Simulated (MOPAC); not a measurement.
Input file for MOPAC: AM1 on H2O (SMILES O).

```
AM1 1SCF PRECISE CHARGE=0 THREADS=1
H2O

O      0.59464903 1    -0.22441224 1     3.02114324 1
H     -0.22889100 1     0.26915628 1     3.14754384 1
H      0.48160009 1    -1.07547103 1     3.46236789 1
```

Output:

```
*******************************************************************************
 **                                                                           **
 **                              MOPAC v23.2.5                                **
 **                                                                           **
 *******************************************************************************
 ** MOPAC's Digital Object Identifier: https://doi.org/10.5281/zenodo.6511958 **
 **                                                                           **
 ** Please cite the open-source release paper for use of this MOPAC version:  **
 ** J. E. Moussa and J. J. P. Stewart (2026)                                  **
 ** MOPAC: An open-source semiempirical molecular orbital program             **
 ** J. Open Source Softw., 11(119), 8025, https://doi.org/10.21105/joss.08025 **
 *******************************************************************************

                              AM1 CALCULATION RESULTS

 *******************************************************************************
 *  AM1        - The AM1 Hamiltonian to be used
 *
 *
 *
 *                 CHARGE ON SYSTEM = 0
 *
 *
 *
 *  PRECISE    - TIGHTER CRITERIA TO BE USED
 *  1SCF       - DO 1 SCF AND THEN STOP
 *  THREADS=1  - MULTI-THREADING NOT USED
 *  T=         - A TIME OF 172800.0 SECONDS REQUESTED
 *  DUMP=N     - RESTART FILE WRITTEN EVERY 7200.0 SECONDS REQUESTED
 *******************************************************************************
AM1 1SCF PRECISE CHARGE=0 THREADS=1
 H2O

   ATOM   CHEMICAL          X               Y               Z
  NUMBER   SYMBOL      (ANGSTROMS)     (ANGSTROMS)     (ANGSTROMS)

     1       O          0.59464903  *  -0.22441224  *   3.02114324  *
     2       H         -0.22889100  *   0.26915628  *   3.14754384  *
     3       H          0.48160009  *  -1.07547103  *   3.46236789  *



          CARTESIAN COORDINATES

    NO.       ATOM           X           Y           Z

     1         O          0.5946     -0.2244      3.0211
     2         H         -0.2289      0.2692      3.1475
     3         H          0.4816     -1.0755      3.4624

  H: (AM1): M.J.S. DEWAR ET AL, J. AM. CHEM. SOC. 107 3902-3909 (1985)
  O: (AM1): M.J.S. DEWAR ET AL, J. AM. CHEM. SOC. 107 3902-3909 (1985)

           Empirical Formula: H2 O  =     3 atoms



      MOLECULAR POINT GROUP   :   C2v


      RHF CALCULATION, NO. OF DOUBLY OCCUPIED LEVELS = 4


 -------------------------------------------------------------------------------
 AM1 1SCF PRECISE CHARGE=0 THREADS=1
 H2O



     1SCF WAS SPECIFIED, SO BFGS WAS NOT USED
     SCF FIELD WAS ACHIEVED


                              AM1 CALCULATION
                                                       MOPAC v23.2.5 Linux




          FINAL HEAT OF FORMATION =        -58.97335 KCAL/MOL =    -246.74450 KJ/MOL


          COSMO AREA              =         42.52 SQUARE ANGSTROMS
          COSMO VOLUME            =         25.28 CUBIC ANGSTROMS

          IONIZATION POTENTIAL    =         12.425456 EV
          HOMO LUMO ENERGIES (EV) =        -12.425  4.266
          NO. OF FILLED LEVELS    =          4
          MOLECULAR WEIGHT        =         18.0152         POINT GROUP:  C2v

          MOLECULAR DIMENSIONS (Angstroms)

            Atom       Atom       Distance
            H     3    H     2     1.55304
            O     1    H     2     0.57602
            O     1    H     2     0.00000


          SCF CALCULATIONS        =          1





   ATOM   CHEMICAL          X               Y               Z
  NUMBER   SYMBOL      (ANGSTROMS)     (ANGSTROMS)     (ANGSTROMS)

     1       O          0.59464903  *  -0.22441224  *   3.02114324  *
     2       H         -0.22889100  *   0.26915628  *   3.14754384  *
     3       H          0.48160009  *  -1.07547103  *   3.46236789  *

                             CARTESIAN COORDINATES

   1    O        0.594649030    -0.224412240     3.021143240
   2    H       -0.228891000     0.269156280     3.147543840
   3    H        0.481600090    -1.075471030     3.462367890


           Empirical Formula: H2 O  =     3 atoms



      MOLECULAR POINT GROUP   :   C2v


                  EIGENVALUES
 -36.26411 -18.29990 -14.74191 -12.42546   4.26609   6.30308


              NET ATOMIC CHARGES AND DIPOLE CONTRIBUTIONS

  ATOM NO.   TYPE          CHARGE      No. of ELECS.   s-Pop       p-Pop
    1          O          -0.393285        6.3933     1.86079     4.53250
    2          H           0.196850        0.8031     0.80315
    3          H           0.196435        0.8036     0.80357
 DIPOLE           X         Y         Z       TOTAL
 POINT-CHG.    -0.885    -0.336     0.536     1.088
 HYBRID        -0.618    -0.239     0.376     0.762
 SUM           -1.503    -0.576     0.912     1.850


          ATOMIC ORBITAL ELECTRON POPULATIONS

     Atom    s        px        py        pz
    1  O   1.86079   1.40200   1.32192   1.80858
    2  H   0.80315
    3  H   0.80357

 **********************
 *                    *
 * JOB ENDED NORMALLY *
 *                    *
 **********************




 == MOPAC DONE ==
```

The run finished.

Cost: roughly 0.03 core-seconds.
